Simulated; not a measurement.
Chalcopyrite CuGaS₂, treated with PBE (plane waves, PAW).

Numerical settings: plane-wave cutoff 520 eV, 10×10×10 k mesh, Fermi–Dirac smearing 0.01 eV, no spin polarisation, scalar-relativistic PAW data made under PBE.

Shape and atoms are relaxed at each volume.

The direct gap at Γ against volume; x = 100 ln(V/19.177 Å³). One gap is withheld.

| V (Å³/atom) | x | gap (eV) |
|---|---|---|
| 18.410 | -4.08 | 0.852 |
| 18.793 | -2.02 | 0.748 |
| 19.177 | 0.00 | 0.649 |
| 19.560 | 1.98 | 0.555 |
| 19.944 | 3.92 | ? |

**Question.** Fit a straight line to the rows shown, give the volume deformation potential and predict the withheld gap.

**Answer.** Means of the 4 rows: x̄ = -1.030, ȳ = 0.7010 eV. Σ(x − x̄)(y − ȳ) = -1.0001 and Σ(x − x̄)² = 20.404, so the slope is -0.0490 eV per unit of x, and dE_g/d ln V = -4.9 eV. At x = 3.92: 0.7010 + (-0.0490) × (3.92 − (-1.030)) = 0.458 eV. The run gives 0.466 eV, 0.008 eV above the line, as the curve bends the same way over all rows.

Measured, for comparison: band gap 2.5 eV (temperature not stated, no zero-point or thermal correction, direct or pseudo-direct at Γ; as tabulated in Ghosh et al. (2024), arXiv:2401.16805).

Spin–orbit coupling is not included.

Note: the bulk modulus comes from volumes at which shape and atoms were relaxed.

The program is a first-principles code.
